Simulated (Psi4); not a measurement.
**HF/6-311+G(d,p) run of SiH2Cl2 (dichlorosilane (DCS))**

Aim: the vertical electron affinity of SiH2Cl2 (dichlorosilane (DCS)) at HF/6-311+G**, from 2 runs. 

The calculation is run with Psi4 1.11.

1 further run of the same task is left out (set aside as unsound or not needed).

**Experimental background.**

NIST CCCBDB quotes, for the gas: dipole moment 1.13 D.

How close the calculation comes is told below.

## 1. The structure to begin with

SiH2Cl2: 5 atoms, total charge 0, spin state singlet. As SMILES, `Cl[SiH2]Cl`. The shape is that of a PBE0-D4/def2-TZVP optimisation.

Bond lengths: Cl1–Si2 2.040 Å, Si2–Cl3 2.040 Å, Si2–H4 1.476 Å, Si2–H5 1.476 Å. Angles: Cl1–Si2–Cl3 110.1°, Cl1–Si2–H4 108.5°, Cl1–Si2–H5 108.5°, Cl3–Si2–H4 108.5°, Cl3–Si2–H5 108.5°, H4–Si2–H5 112.7°.

## 2. A single-point energy at HF/6-311+G(d,p)

calc.dat reads:

```
memory 1600 mb

molecule m {
  0 1
  Cl    -1.036100    -0.393400     1.609300
  Si     0.136800    -0.071700    -0.028900
  Cl    -0.799200     1.196800    -1.324000
  H      0.352000    -1.362200    -0.711200
  H      1.396500     0.556600     0.413400
  units angstrom
  symmetry c1
  no_reorient
  no_com
}

set reference rhf
set puream true
set e_convergence 1e-09
set d_convergence 1e-08
set scf_type pk

energy_value, wavefunction = energy('scf/6-311+G**', return_wfn=True)
oeprop(wavefunction, 'MULLIKEN_CHARGES', 'QUADRUPOLE', 'WIBERG_LOWDIN_INDICES')
```

Run with:

```console
$ psi4 calc.dat calc.out -n 1
```

calc.out, cut to the lines that bear on the results:

```text
[...]
  Running in c1 symmetry.
[...]
  Nuclear repulsion =  191.963420987880852
[...]
  Multiplicity = 1
[...]
  Nalpha       = 25
  Nbeta        = 25
[...]
    Number of basis functions: 102
[...]
   @RHF iter   1: -1209.18555567980638   -2.56811e-01   2.43376e-03 ADIIS/DIIS
[...]
   @RHF iter  10: -1209.21628778269110   -2.50111e-12   2.16866e-09 DIIS
[...]
    Orbital Energies [Eh]
    ---------------------
    Doubly Occupied:
       1A   -104.844586     2A   -104.844581     3A    -68.876153
       4A    -10.572539     5A    -10.572532     6A     -8.040592
       7A     -8.040585     8A     -8.038102     9A     -8.038095
      10A     -8.038039    11A     -8.038032    12A     -6.216775
      13A     -4.324722    14A     -4.323727    15A     -4.322680
      16A     -1.133592    17A     -1.104139    18A     -0.738235
      19A     -0.570182    20A     -0.564269    21A     -0.562199
      22A     -0.486357    23A     -0.484674    24A     -0.469759
      25A     -0.458787
[...]
  @RHF Final Energy: -1209.21628778269110
   => Energetics <=
    Nuclear Repulsion Energy =            191.9634209878808520
    One-Electron Energy =               -2054.9515532330824499
    Two-Electron Energy =                 653.7718444625105576
    Total Energy =                      -1209.2162877826908698
[...]
 Multipole Moments:
 ------------------------------------------------------------------------------------
     Multipole            Electronic (a.u.)      Nuclear  (a.u.)        Total (a.u.)
 ------------------------------------------------------------------------------------
 L = 1.  Multiply by 2.5417464519 to convert [e a0] to [Debye]
 Dipole X            :         52.6781122          -52.0362545            0.6418577
 Dipole Y            :        -22.6783202           22.3902310           -0.2880892
 Dipole Z            :         -7.9425168            7.8380171           -0.1044997
 Magnitude           :                                                    0.7112643
 L = 2.  Multiply by 1.3450342976 to convert [e a0^2] to [Debye ang]
 Quadrupole XX       :       -142.5719304          112.2882806          -30.2836498
 Quadrupole XY       :         32.9307312          -32.7484367            0.1822945
[...]
  Mulliken Charges: (a.u.)
   Center  Symbol    Alpha    Beta     Spin     Total
       1    CL     8.60393  8.60393  0.00000 -0.20786
       2    SI     6.64872  6.64872  0.00000  0.70255
       3    CL     8.60390  8.60390  0.00000 -0.20781
       4     H     0.57172  0.57172  0.00000 -0.14345
       5     H     0.57172  0.57172  0.00000 -0.14344
   Total alpha = 25.00000, Total beta = 25.00000, Total charge =  0.00000
  Wiberg Bond Indices using Orthogonal Lowdin Orbitals:
[...]
```

Run time: 3.3 s. Hardware: 1 thread of Intel Xeon Platinum 8375C at 2.90GHz (Ice Lake), shared host; peak memory 0.39 GiB.

## 3. The doublet anion: energy and forces at UHF/6-311+G(d,p)

calc.py reads:

```python
import psi4

psi4.set_memory('1600 MB')
psi4.set_num_threads(1)
psi4.core.set_output_file('output.dat', False)

mol = psi4.geometry("""
-1 2
Cl    -1.036100    -0.393400     1.609300
Si     0.136800    -0.071700    -0.028900
Cl    -0.799200     1.196800    -1.324000
H      0.352000    -1.362200    -0.711200
H      1.396500     0.556600     0.413400
symmetry c1
no_reorient
no_com
""")

psi4.set_options({
    'basis': '6-311+G**',
    'reference': 'uhf',
    'puream': True,
    'e_convergence': 1e-09,
    'd_convergence': 1e-08,
    'scf_type': 'pk',
    'maxiter': 100,
})

energy_value, wavefunction = psi4.gradient("hf", molecule=mol, return_wfn=True)
psi4.oeprop(wavefunction, "QUADRUPOLE", "WIBERG_LOWDIN_INDICES", "MAYER_INDICES")
print('gradient / Eh bohr^-1')
print(energy_value.np.round(6))
print(f'energy = {wavefunction.energy():.10f} Eh')
```

Run with:

```console
$ python calc.py
```

output.dat, cut to the lines that bear on the results:

```text
[...]
  Running in c1 symmetry.
[...]
  Nuclear repulsion =  191.963420987880852
[...]
  Multiplicity = 2
[...]
  Nalpha       = 26
  Nbeta        = 25
[...]
    Number of basis functions: 102
[...]
   @UHF iter   1: -1209.08808390899594   -1.59339e-01   2.75338e-03 ADIIS/DIIS
[...]
   @UHF iter  25: -1209.15544618128774   -4.79758e-11   7.80722e-09 DIIS
[...]
   @S^2 Observed:                7.512260093E-01
[...]
  @UHF Final Energy: -1209.15544618128774
   => Energetics <=
    Nuclear Repulsion Energy =            191.9634209878808520
    One-Electron Energy =               -2062.3119093949271701
    Two-Electron Energy =                 661.1930422257585178
    Total Energy =                      -1209.1554461812877435
  UHF NO Occupations:
  HONO-2 :   24  A 1.9998724
  HONO-1 :   25  A 1.9996477
[...]
  -Total Gradient:
     Atom            X                  Y                   Z
    ------   -----------------  -----------------  -----------------
       1        0.015105079915    -0.002257979495    -0.010177946371
       2       -0.036920557496     0.016596754882     0.005978761429
       3        0.013862682955    -0.010768418369     0.005495732149
       4        0.002585368761    -0.004338568341    -0.002145276707
       5        0.005367425877     0.000768211311     0.000848729483
[...]
 Multipole Moments:
 ------------------------------------------------------------------------------------
     Multipole            Electronic (a.u.)      Nuclear  (a.u.)        Total (a.u.)
 ------------------------------------------------------------------------------------
 L = 1.  Multiply by 2.5417464519 to convert [e a0] to [Debye]
 Dipole X            :         51.3796583          -52.0362545           -0.6565961
 Dipole Y            :        -22.0752837           22.3902310            0.3149473
 Dipole Z            :         -7.7198525            7.8380171            0.1181645
 Magnitude           :                                                    0.7377487
 L = 2.  Multiply by 1.3450342976 to convert [e a0^2] to [Debye ang]
 Quadrupole XX       :       -157.5800923          112.2882806          -45.2918117
 Quadrupole XY       :         34.2873270          -32.7484367            1.5388903
[...]
```

On the terminal:

```text
gradient / Eh bohr^-1
[[ 0.015105 -0.002258 -0.010178]
 [-0.036921  0.016597  0.005979]
 [ 0.013863 -0.010768  0.005496]
 [ 0.002585 -0.004339 -0.002145]
 [ 0.005367  0.000768  0.000849]]
energy = -1209.1554461813 Eh
```

Wall time 7.8 s (1 thread of Intel Xeon Platinum 8375C at 2.90GHz (Ice Lake), shared host); peak memory 0.4 GiB.

## 4. What came out

Level: HF/6-311+G**.

| quantity | value |
| --- | --- |
| singlet SiH2Cl2: total energy | -1209.21629 Eh |
| singlet SiH2Cl2: dipole moment | 1.81 D |
| singlet SiH2Cl2: HOMO energy | -12.48 eV |
| singlet SiH2Cl2: LUMO energy | 1.51 eV |
| singlet SiH2Cl2: HOMO–LUMO gap | 14.00 eV |
| doublet anion: total energy | -1209.15545 Eh |
| doublet anion: HOMO energy (highest over α and β) | 1.58 eV |
| doublet anion: LUMO energy (lowest over α and β) | 4.33 eV |
| doublet anion: ⟨S²⟩ | 0.751 |
| doublet anion: largest force on an atom | 2.104 eV/Å |
| vertical electron affinity (to the doublet anion) | -1.656 eV |

**Reading.** The anion lies 1.66 eV (38 kcal/mol) above the neutral: the electron isn't bound at this level, and such a value depends on the basis. Hartree–Fock misses the correlation that binds many anions. Mulliken charges (singlet SiH2Cl2) run from -0.21 on Cl1 to +0.70 on Si2; in a basis this large or diffuse they mean little. At HF/6-311+G**: Experiment gives 1.13 D for the dipole moment (NIST CCCBDB), so the computed value is 0.68 D (60 %) too high. The HOMO (doublet anion) lies at positive energy, 1.58 eV: the electron is unbound at this level or held by a compact basis; values depend on the basis.
